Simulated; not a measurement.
# H₂O (triplet): correlated methods under varied settings at distance H1–H2 along a hydrogen transfer = 1.174 Å

What do other methods and options give for H₂O (triplet) at this geometry, and how long do they take?

Method: the settings change from run to run; program: unnamed code, Gaussian basis.

11 further runs of the same task are left out: 1 for a mislabelled method, 9 that didn't finish, 1 set aside as unsound or not needed.

**1. The geometry**

The geometry derives from fragments relaxed apart (PBE0/def2-TZVP) and kept rigid, so it is no stationary point. A hydrogen atom is moved between rigid fragments.

3 atoms, charge 0, spin multiplicity 3.

Atoms are counted from 1 here; the program's logs count them from 0.

Bond lengths: H2–O3 1.062 Å.

**2. CCSD(T) on UHF/6-31G**

File in.yaml:

```yaml
crystal:
  periodic: [false, false, false]
  atoms:
    - {symbol: H, position_ang: [0.000000, 0.000000, -1.136667]}
    - {symbol: H, position_ang: [0.000000, 0.000000, 0.037333]}
    - {symbol: O, position_ang: [0.000000, 0.000000, 1.099333]}
basis:
  gaussian: {orbitals: 6-31G}
magnetization: {spin_polarized: true, initial_magnetization: 2}
correlation: {method: ccsd_t, electrons: all}
output: {forces: true}
```

Started as:

```console
> dft run in.yaml --threads 1 --pin off --events-out ev --progress --plain --max-ram 2393MiB
```

Log:

```text
Functional definition: HF
  name "HF"
  cite "Fock, Z. Phys. 61, 126 (1930) doi:10.1007/BF01340294"
  parent pbe
  exchange = exact_x
  correlation = 0
139 factors; integrals over basis functions are off by at most 5.4e-4 eV
mean field evaluation 1: about -2062.9829 eV, gradient 9.4e0 eV
mean field evaluation 2: about -2062.9876 eV, gradient 9.4e0 eV
mean field evaluation 4: about -2063.7892 eV, gradient 1.8e0 eV
mean field evaluation 8: about -2063.8307 eV, gradient 1.4e-3 eV
mean field evaluation 16: about -2063.7860 eV, gradient 1.8e0 eV
mean field evaluation 32: about -2061.3461 eV, gradient 3.6e-4 eV
mean field evaluation 64: about -2061.3202 eV, gradient 8.3e-1 eV
mean field evaluation 96: about -2063.1255 eV, gradient 1.1e1 eV
mean field -2063.83065117 eV, -75.8443775159 hartree, gradient 3.2e-6 eV, S^2 2.033754; 5 other end points of the search recorded, 0 dependent functions left out
determinant -2063.83065117 eV, -75.8443775159 hartree, with singles and doubles -2066.63787810 eV, -75.9475412026 hartree
determinant -2061.34613813 eV, -75.7530733455 hartree, with singles and doubles -2063.60311717 eV, -75.8360157956 hartree
reference -2063.83065117 eV, -75.8443775159 hartree; 6, 4 occupied and 7, 9 virtual orbitals, 139 factors
second order -2.46719098 eV of doubles, -0.00000000 eV of singles
cycle   1  -2.80732765 eV  change   -1.0e-4 eV  update   3.9e-4
cycle   2  -2.80751623 eV  change   -1.9e-4 eV  update   2.6e-4
cycle   3  -2.80751248 eV  change    3.7e-6 eV  update   5.5e-5
cycle   4  -2.80752223 eV  change   -9.7e-6 eV  update   2.4e-5
cycle   5  -2.80754938 eV  change   -2.7e-5 eV  update   7.3e-6
cycle   6  -2.80756064 eV  change   -1.1e-5 eV  update   2.8e-6
cycle   7  -2.80756017 eV  change    4.8e-7 eV  update   1.1e-6
perturbative correction -0.02208964 eV, -0.0008117794 hartree
the calculation of the forces begins
Total energy: -2066.66030098 eV, -75.9483652283 hartree
Atom 0 at     0.000000     0.000000    -1.136667 Å, force    -0.000000    -0.000000    -0.582212 eV/Å
Atom 1 at     0.000000     0.000000     0.037333 Å, force     0.000000    -0.000000     0.737325 eV/Å
Atom 2 at     0.000000     0.000000     1.099333 Å, force     0.000000     0.000000    -0.155113 eV/Å
Dipole moment:    -0.000000    -0.000000    -0.380172 e Å
```

Run time: 0.27 s. Hardware: 1 thread of Arm Neoverse V2, shared host.

From the report: ⟨S²⟩ of the determinant 2.034 (pure triplet: 2.00); correlation -2.8296 eV; T1 0.012; largest double amplitude 0.06.

**3. CISD/x2c-TZVPPall**

File in.yaml:

```yaml
crystal:
  periodic: [false, false, false]
  atoms:
    - {symbol: H, position_ang: [0.000000, 0.000000, -1.136667]}
    - {symbol: H, position_ang: [0.000000, 0.000000, 0.037333]}
    - {symbol: O, position_ang: [0.000000, 0.000000, 1.099333]}
basis:
  gaussian: {orbitals: x2c-TZVPPall}
magnetization: {spin_polarized: false, initial_magnetization: 2}
correlation: {active_space: {ras: {orbitals: [3, 2, 53], electrons: 8, max_holes: 2, max_particles: 2}, fixed_orbitals: true}}
scf: {lower_state_search: off}
```

Same command.

Log:

```text
Functional definition: HF
  name "HF"
  cite "Fock, Z. Phys. 61, 126 (1930) doi:10.1007/BF01340294"
  parent pbe
  exchange = exact_x
  correlation = 0
these checks for a lower state are left out or cut short: stability, starts, cluster_reference, orbital_swaps, neighbouring_geometries, increment
356 factors; integrals over basis functions are off by at most 1.1e-3 eV
mean field evaluation 1: about -2065.6989 eV, gradient 1.3e1 eV
mean field evaluation 2: about -2065.7036 eV, gradient 1.3e1 eV
mean field evaluation 4: about -2066.5178 eV, gradient 3.1e0 eV
mean field evaluation 8: about -2066.5800 eV, gradient 7.7e-4 eV
mean field -2066.57999353 eV, -75.9454139840 hartree, gradient 4.9e-6 eV, S^2 2.000000; 0 other end points of the search recorded, 0 dependent functions left out
reference -2066.57999353 eV, -75.9454139840 hartree; 6, 4 occupied and 53, 55 virtual orbitals, 356 factors
state -2072.66816872 eV, -76.1691502956 hartree
Total energy: -2072.66816872 eV, -76.1691502956 hartree
Relativity: scalar
Checks for a lower state left out: stability, starts, cluster_reference, orbital_swaps, neighbouring_geometries, increment
```

Wall time 2.2 s (1 thread of Arm Neoverse V2, shared host).

From the report: 60,090 determinants.

**4. CASCI(2,3)/6-31++G****

File in.yaml:

```yaml
crystal:
  periodic: [false, false, false]
  atoms:
    - {symbol: H, position_ang: [0.000000, 0.000000, -1.136667]}
    - {symbol: H, position_ang: [0.000000, 0.000000, 0.037333]}
    - {symbol: O, position_ang: [0.000000, 0.000000, 1.099333]}
basis:
  gaussian: {orbitals: "6-31++G**"}
magnetization: {spin_polarized: false, initial_magnetization: 2}
correlation: {active_space: {window: {electrons: 2, orbitals: 3}, fixed_orbitals: true}}
accuracy: high
```

The command is unchanged.

Log:

```text
Functional definition: HF
  name "HF"
  cite "Fock, Z. Phys. 61, 126 (1930) doi:10.1007/BF01340294"
  parent pbe
  exchange = exact_x
  correlation = 0
497 factors; integrals over basis functions are off by at most 3.5e-9 eV
mean field evaluation 1: about -2063.4068 eV, gradient 1.2e1 eV
mean field evaluation 2: about -2063.4076 eV, gradient 1.2e1 eV
mean field evaluation 4: about -2064.2497 eV, gradient 3.0e0 eV
mean field evaluation 8: about -2064.3106 eV, gradient 1.0e-3 eV
mean field evaluation 16: about -2064.3106 eV, gradient 1.5e-1 eV
mean field -2064.31063567 eV, -75.8620166208 hartree, gradient 2.8e-8 eV, S^2 2.000000; 2 other end points of the search recorded, 0 dependent functions left out
reference -2064.31063567 eV, -75.8620166208 hartree; 6, 4 occupied and 25, 27 virtual orbitals, 497 factors
state -2064.31063567 eV, -75.8620166208 hartree
Total energy: -2064.31063567 eV, -75.8620166208 hartree
```

Wall time 0.15 s (1 thread of Arm Neoverse V2, shared host).

From the report: 4 determinants; active occupations 1.00, 1.00, 0.00. With so small a space the active step adds no correlation: the energy is the mean field's.

**5. CCSD/pcseg-2**

File in.yaml:

```yaml
crystal:
  periodic: [false, false, false]
  atoms:
    - {symbol: H, position_ang: [0.000000, 0.000000, -1.136667]}
    - {symbol: H, position_ang: [0.000000, 0.000000, 0.037333]}
    - {symbol: O, position_ang: [0.000000, 0.000000, 1.099333]}
basis:
  gaussian: {orbitals: pcseg-2}
magnetization: {spin_polarized: true, initial_magnetization: 2}
hamiltonian: {xc: {name: PBE0}}
correlation: {method: ccsd, electrons: outside_noble_gas}
scf: {omitted_lower_state_checks: [cluster_reference]}
```

The command is unchanged.

Log:

```text
Functional definition: PBE0
  name "PBE0"
  cite "Adamo & Barone, J. Chem. Phys. 110, 6158 (1999) doi:10.1063/1.478522"
  cite "Perdew, Burke & Ernzerhof, Phys. Rev. Lett. 77, 3865 (1996) doi:10.1103/PhysRevLett.77.3865"
  parent pbe
  parameter a = 0.25
  parameter kappa = 0.804
  parameter beta = 0.06672455060314922
  exchange = (1 - a)*pbe_x(kappa = kappa, mu = beta*pi^2/3) + a*exact_x
  correlation = pbe_c(beta = beta)
these checks for a lower state are left out or cut short: cluster_reference
334 factors; integrals over basis functions are off by at most 1.3e-3 eV
mean field evaluation 1: about -2071.9025 eV, gradient 1.7e1 eV
mean field evaluation 2: about -2071.9000 eV, gradient 1.7e1 eV
mean field evaluation 4: about -2072.9729 eV, gradient 1.8e0 eV
mean field evaluation 8: about -2072.9933 eV, gradient 1.2e-1 eV
mean field evaluation 16: about -2072.9935 eV, gradient 1.6e-6 eV
mean field -2072.99346108 eV, -76.1811045692 hartree, gradient 1.6e-6 eV, S^2 2.009280; 0 other end points of the search recorded, 0 dependent functions left out
1 core orbitals not correlated: weight in the atoms' cores, before any rotation towards them, 1.000 or more for the frozen orbitals, at most 0.000 for the correlated occupied ones
reference -2065.11882447 eV, -75.8917170113 hartree; 5, 3 occupied and 52, 54 virtual orbitals, 334 factors
second order -5.71419607 eV of doubles, -0.13360270 eV of singles
cycle   1  -5.96192253 eV  change   -1.1e-1 eV  update   4.3e-2
cycle   2  -6.07912826 eV  change   -1.2e-1 eV  update   1.5e-2
cycle   3  -6.11665717 eV  change   -3.8e-2 eV  update   6.9e-3
cycle   4  -6.11717155 eV  change   -5.1e-4 eV  update   2.4e-3
cycle   5  -6.11693547 eV  change    2.4e-4 eV  update   9.6e-4
cycle   6  -6.11729753 eV  change   -3.6e-4 eV  update   3.0e-4
cycle   7  -6.11734666 eV  change   -4.9e-5 eV  update   1.0e-4
cycle   8  -6.11735535 eV  change   -8.7e-6 eV  update   3.8e-5
cycle   9  -6.11735802 eV  change   -2.7e-6 eV  update   1.4e-5
cycle  10  -6.11735593 eV  change    2.1e-6 eV  update   5.8e-6
Total energy: -2071.23618039 eV, -76.1165256952 hartree
Checks for a lower state left out: cluster_reference
```

Run time: 1.2 s. Hardware: 1 thread of Arm Neoverse V2, shared host.

From the report: ⟨S²⟩ of the determinant 2.009 (pure triplet: 2.00); correlation -6.1174 eV; T1 0.010; largest double amplitude 0.05. The orbitals are Kohn-Sham ones, so correlation energy and T1 don't compare with those on Hartree-Fock orbitals.

**6. All runs side by side**

| level | correlated | functions | energy (eV) | time |
| --- | --- | --- | --- | --- |
| CCSD(T) on UHF/6-31G | all | 13 | -2066.6603 | 0.27 s |
| CISD/x2c-TZVPPall | valence | 59 | -2072.6682 | 2.2 s |
| CASCI(2,3)/6-31++G** |  | 31 | -2064.3106 | 0.15 s |
| CCSD/pcseg-2 (on PBE0 orbitals) | outside noble gas | 58 | -2071.2362 | 1.2 s |

**7. Results**

```
quantity                         value
    runs                             4
quickest  CASCI(2,3)/6-31++G**, 0.15 s
 slowest      CISD/x2c-TZVPPall, 2.2 s
```

Total energies in different bases, with other cores or another treatment of relativity can't be set against each other. CISD/x2c-TZVPPall took 14 times as long as CASCI(2,3)/6-31++G**; the jobs differ in more than the method.
